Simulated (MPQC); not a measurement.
# One shape, several levels: OCS (SMILES O=C=S)

Wanted: a comparison of 6 runs (HF/STO-3G, HF/def2-SVP, PBE0/def2-SVP, B3LYP/aug-cc-pVDZ, PBE/def2-TZVP, MP2/6-31G*) of OCS. 

The results are computed with MPQC 2.3.1.

**Experimental background.**

Microwave absorption spectroscopy gives ground-state bond lengths of $116 \pm 2$ pm for O–C and $156 \pm 3$ pm for C–S, quoted from earlier work [4]. These margins are unusually wide for microwave work on so small a molecule.

Laser-induced electron diffraction images the molecule within femtoseconds of ionization. For a cold beam of nearly pure ground-state OCS, a fit of scattering theory to the data gives $115 \pm 3$ pm for O–C and $155 \pm 4$ pm for C–S [4]. Both agree with the microwave values within the uncertainties. Freeing the O–S distance in the fit gives 270 pm, which the source takes as a linear molecule without sign of stretching [4].

Infrared spectroscopy of ices gives band positions for OCS in condensed surroundings. The C–O stretch lies at $2049\ \mathrm{cm^{-1}}$ in solid OCS on compact amorphous solid water at 10 K [2], and near $2040\ \mathrm{cm^{-1}}$ for OCS formed in irradiated CO:H$_2$S ice at 6 and 25 K [3]. In irradiated $^{13}$C$^{18}$O:CS$_2$ ice at 7 K, $^{18}$O$^{13}$CS is clearly identified at $1955\ \mathrm{cm^{-1}}$, whereas the $^{18}$OCS feature at $2009\ \mathrm{cm^{-1}}$ overlaps with C$_3$S$_2$ bands [3]. A band at $860\ \mathrm{cm^{-1}}$, seen when OCS and H atoms are codeposited on the water ice at 10 K, is assigned to the C–S stretch [2]. A harmonic calculation on the free molecule should place the C–O stretch higher, because anharmonicity lowers the fundamental by roughly $30\ \mathrm{cm^{-1}}$ and the ice lowers it further.

Infrared measurements in liquid argon give complexation enthalpies, from which energies for the isolated tetrel-bonded complexes are derived with large computed solvation, thermal and zero-point corrections: $-14.1 \pm 0.9$ kJ/mol with trimethylamine and $-13.6 \pm 1.2$ kJ/mol with dimethyl ether [1]. The difference lies within the uncertainties.

The experimental dipole moment, quoted from earlier work, is 0.715 D, described as pointing from O to S [1].

Sources

[1] "A Combined Experimental/Quantum-Chemical Study of Tetrel, Pnictogen, and Chalcogen Bonds of Linear Triatomic Molecules" (2021, doi:10.3390/molecules26226767)
[2] "Successive H-atom addition to solid OCS on compact amorphous solid water" (2021, arXiv:2109.02296)
[3] "Ice origins of OCS and chemistry of CS2-bearing ice mantles" (2024, arXiv:2410.07736)
[4] "Atomic-resolution imaging of carbonyl sulfide by laser-induced electron diffraction" (2019, arXiv:1905.03541)

The runs below aren't set against these values.

### 1 The system as given

OCS: 3 atoms, total charge 0, spin state singlet. SMILES: `O=C=S`. The shape is that of a GFN2-xTB optimisation.

Bond lengths: O1–C2 1.154 Å, C2–S3 1.538 Å. Angles: O1–C2–S3 179.7°.

### 2 Energy and forces at HF/STO-3G (run 1)

Input file input.in:

```
% emacs should use -*- KeyVal -*- mode
molecule<Molecule>: (
   symmetry = c1
   unit = angstrom
   { atoms geometry } = {
      O  [ 0.917690     0.682680     0.579560 ]
      C  [ 0.092740     0.066300     0.058350 ]
      S  [ -1.010430    -0.748980    -0.637910 ]
   }
)
basis<GaussianBasisSet>: (
   name = "STO-3G"
   molecule = $:molecule
   basisdir = "."
   puream = yes
)
mpqc: (
   checkpoint = no
   savestate = no
   restart = no
   do_energy = yes
   do_gradient = yes
   optimize = no
   mole<CLHF>: (
      molecule = $:molecule
      basis = $:basis
      total_charge = 0
      memory = 1000000000
      print_evals = yes
      print_npa = yes
      maxiter = 120
      value_accuracy = 1e-08
      guess_wavefunction<CLHF>: (
         molecule = $:molecule
         total_charge = 0
         memory = 1000000000
         value_accuracy = 1e-3
         basis<GaussianBasisSet>: (
            name = "STO-2G"
            molecule = $:molecule
         )
      )
   )
)
```

The basis set STO-3G is read from a file made from the Basis Set Exchange's data (not shown).

The run is started by

```bash
$ mpqc input.in > input.out
```

The program printed:

```text
MPQC: Massively Parallel Quantum Chemistry
[...]
      CLSCF::init: total charge = 0
[...]
      nbasis = 19
[...]
      iter     1 energy = -489.9650751370 delta = 5.36757e-01
[...]
  LUMO is    16   A =   0.287634
  total scf energy = -504.4026477846
[...]
Value of the MolecularEnergy: -504.4026477846
  Gradient of the MolecularEnergy:
      1   -0.0414597758
      2   -0.0305788986
      3   -0.0261621280
      4    0.0316409431
      5    0.0230242950
      6    0.0199407273
      7    0.0098188327
      8    0.0075546036
      9    0.0062214007
  Function Parameters:
    value_accuracy    = 7.222505e-09 (1.000000e-08) (computed)
[...]
      symmetry = c1
[...]
```

It took 0.2 s on 1 thread of Arm Neoverse V2, shared host.

### 3 Energy and gradient at HF/def2-SVP (run 2)

Input file run.in:

```
% emacs should use -*- KeyVal -*- mode
molecule<Molecule>: (
    symmetry = c1
    unit = angstrom
    { atoms geometry } = {
        O  [ 0.917690       0.682680       0.579560 ]
        C  [ 0.092740       0.066300       0.058350 ]
        S  [ -1.010430      -0.748980      -0.637910 ]
    }
)
basis<GaussianBasisSet>: (
    name = "def2-SVP"
    molecule = $:molecule
    basisdir = "."
    puream = yes
)
mpqc: (
    checkpoint = no
    savestate = no
    restart = no
    do_energy = yes
    do_gradient = yes
    optimize = no
    mole<CLHF>: (
        molecule = $:molecule
        basis = $:basis
        total_charge = 0
        memory = 1000000000
        print_evals = yes
        print_npa = yes
        maxiter = 120
        value_accuracy = 1e-08
        guess_wavefunction<CLHF>: (
            molecule = $:molecule
            total_charge = 0
            memory = 1000000000
            value_accuracy = 1e-3
            basis<GaussianBasisSet>: (
                name = "STO-3G"
                molecule = $:molecule
            )
        )
    )
)
```

The basis set def2-SVP is read from a file made from the Basis Set Exchange's data (not shown).

The run is started by

```bash
$ mpqc -o run.out run.in
```

The program printed:

```text
MPQC: Massively Parallel Quantum Chemistry
[...]
      CLSCF::init: total charge = 0
[...]
      nbasis = 19
[...]
      iter     1 energy = -504.0215912437 delta = 5.38085e-01
[...]
  LUMO is    16   A =   0.128660
  total scf energy = -510.0615359542
[...]
Value of the MolecularEnergy: -510.0615359542
  Gradient of the MolecularEnergy:
      1    0.0408945356
      2    0.0310288097
      3    0.0258760812
      4   -0.0575198485
      5   -0.0436695896
      6   -0.0363979162
      7    0.0166253129
      8    0.0126407799
      9    0.0105218350
  Function Parameters:
    value_accuracy    = 3.808446e-09 (1.000000e-08) (computed)
[...]
      symmetry = c1
[...]
```

Wall time 0.95 s (1 thread of Arm Neoverse V2, shared host).

Runs 3 to 5 aren't shown in full; the table further down has their settings and results.

### 4 Energy and gradient at MP2/6-31G(d) (spherical functions) (run 6)

Input file input.in:

```
% COS
molecule<Molecule>: (
    symmetry = c1
    unit = bohr
    { atoms geometry } = {
        O  [ 1.73418277     1.29007823     1.09520967 ]
        C  [ 0.17525320     0.12528884     0.11026552 ]
        S  [ -1.90943597    -1.41536707    -1.20547519 ]
    }
)
basis<GaussianBasisSet>: (
    name = "6-31G*"
    molecule = $:molecule
    basisdir = "."
    puream = yes
)
mpqc: (
    checkpoint = no
    savestate = no
    restart = no
    do_energy = yes
    do_gradient = yes
    optimize = no
    mole<MBPT2>: (
        molecule = $:molecule
        basis = $:basis
        memory = 1000000000
        method = mp
        nfzc = 7
        reference<CLHF>: (
            molecule = $:molecule
            basis = $:basis
            total_charge = 0
            memory = 1000000000
            print_evals = yes
            maxiter = 120
            value_accuracy = 1e-08
            guess_wavefunction<CLHF>: (
                molecule = $:molecule
                total_charge = 0
                memory = 1000000000
                value_accuracy = 1e-3
                basis<GaussianBasisSet>: (
                    name = "STO-3G"
                    molecule = $:molecule
                )
            )
        )
    )
)
```

The basis set 6-31G* is read from a file made from the Basis Set Exchange's data (not shown).

The run is started by

```bash
$ mpqc input.in > input.out
```

The program printed:

```text
MPQC: Massively Parallel Quantum Chemistry
[...]
      CLSCF::init: total charge = 0
[...]
      nbasis = 19
[...]
      iter     1 energy = -504.0215911615 delta = 5.38085e-01
[...]
  LUMO is    16   A =   0.126044
  total scf energy = -510.2570962804
[...]
  MP2 correlation energy [au]:         -0.419262547884
  MP2 energy [au]:                   -510.676358828284
[...]
Value of the MolecularEnergy: -510.6763588283
  Gradient of the MolecularEnergy:
      1   -0.0418452142
      2   -0.0308560921
      3   -0.0264047714
      4    0.0182269682
      5    0.0130951797
      6    0.0114732849
      7    0.0236182460
      8    0.0177609124
      9    0.0149314865
[...]
        symmetry = c1
[...]
```

Wall time 3.9 s (1 thread of Arm Neoverse V2, shared host); peak memory 0.13 GiB.

### 5 Overview of the runs

```tsv
run	level	starting guess	integration grid	energy (Eh)	HOMO energy (eV)	LUMO energy (eV)	HOMO–LUMO gap (eV)	wall time
1	HF/STO-3G	STO-2G	–	-504.402648	-7.63	7.83	15.46	0.2 s
2	HF/def2-SVP	STO-3G	–	-510.061536	-11.46	3.50	14.96	0.95 s
3	PBE0/def2-SVP	MINI (Huzinaga)	xfine	-511.065752	-8.64	-0.49	8.14	7.2 s
4	B3LYP/aug-cc-pVDZ	STO-3G	xfine	-511.574609	-8.50	-1.05	7.44	32 s
5	PBE/def2-TZVP	STO-2G	xfine	-511.316684	-7.47	-1.75	5.72	53 s
6	MP2/6-31G* (spherical functions)	STO-3G	–	-510.676359	-11.45	3.43	14.88	3.9 s
```

### 6 Summary of results

| quantity | value |
| --- | --- |
| run 6: total energy | -510.67636 Eh |
| run 6: HOMO energy (Hartree–Fock orbitals) | -11.45 eV |
| run 6: LUMO energy (Hartree–Fock orbitals) | 3.43 eV |
| run 6: HOMO–LUMO gap (Hartree–Fock orbitals) | 14.88 eV |
| run 6: correlation energy (7 core orbitals frozen) | -419.3 mEh |
| run 6: largest force on an atom | 2.999 eV/Å |

In words: Over runs 1, 2, 3, 4, 5 the HOMO–LUMO gap runs from 5.72 eV (PBE/def2-TZVP) to 15.46 eV (HF/STO-3G). The two ends differ in method and basis. Totals of different functionals can't be ranked against each other. In run 1 the basis is minimal, so the values are rough. All runs together took 96 s, the longest 53 s.
